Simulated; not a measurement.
CdO (rock salt, Fm-3m), a = 4.768 Å, b = 4.768 Å, c = 4.768 Å, α = 90.00°, β = 90.00°, γ = 90.00°; the cell used has 2 atoms.

This is the PBE-relaxed structure.

All from the unnamed program at the PBE level (PAW), unless another level is named. Predict the electronic character.

metallic (no gap).

Predict the formation energy from the elements (no fitted shifts).

-1.00 eV/atom.

Next, the density of states at the Fermi level?

0.06 states/eV per atom (mean over ±0.08 eV).

The cell was relaxed with PBE under the symmetry of its start. The measured gap is 0.84 eV (lower of two indirect gaps; 0 K or low temperature; 100 K; as given in E. Menéndez-Proupin, G. Gutiérrez, E. Palmero et al., Physical Review B (2004), arXiv:cond-mat/0405700), which this level misses. The references are the lowest solids computed at this level, not always the standard phases (solids in place of the gases). Spin–orbit coupling is left out wherever it is not named.

Potentials: the later of the program's two PAW sets.
